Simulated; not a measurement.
System: rock-salt EuSe. Method: PBEsol-D3(BJ) (PAW).

Settings: plane-wave cutoff 520 eV, 16×16×16 k mesh, Fermi–Dirac smearing 0.05 eV, spin-polarised with parallel moments, scalar-relativistic PAW data made under PBE.

Equation-of-state points:

| V (Å³/atom) | E − E_lowest (meV/atom) | P (GPa) |
|---|---|---|
| 23.853 | 18.17 | 4.05 |
| 24.361 | 7.76 | 2.55 |
| 24.868 | 1.86 | 1.20 |
| 25.376 | 0.00 | 0.00 |
| 25.884 | 1.74 | -1.08 |
| 26.391 | 6.72 | -2.05 |
| 26.899 | 14.60 | -2.92 |

Task: Estimate the bulk modulus from the pressures at 24.868 and 25.884 Å³/atom, and compare it with a fit to all energies.

Result: B = −V dP/dV. Between V = 24.868 and 25.884 Å³/atom, dP/dV = (-1.08 − (1.20))/(25.884 − 24.868) = -2.24 GPa per Å³/atom; at the midpoint 25.376 Å³/atom this gives B ≈ 56.9 GPa. The third-order Birch–Murnaghan fit gives V0 = 25.375 Å³/atom, B0 = 56.9 GPa, B′ = 4.5, which lies within 1 % of that estimate.

Measured, for comparison: bulk modulus 52 GPa (room temperature, no zero-point or thermal correction; as tabulated in arXiv:1003.2039). Computed (rounded) less measured: bulk modulus +9 %. A static lattice is as a rule a little smaller and stiffer than an uncorrected measurement, which narrows the difference in the bulk modulus and would widen misses of the other sign.

Note: the magnetic order was assumed, not searched for or taken from measurement; the 4f shell is treated without U or exact exchange, so its levels and filling can be wrong; the run came out metallic, whereas real EuSe is a semiconductor, so the near agreement in the bulk modulus is no sign of a right description; the volume lies 14 % below that of the published cell.

Spin–orbit coupling is not included; it can open a gap where bands touch, and shift volumes and moduli.

Static lattice: no zero-point or thermal effects.
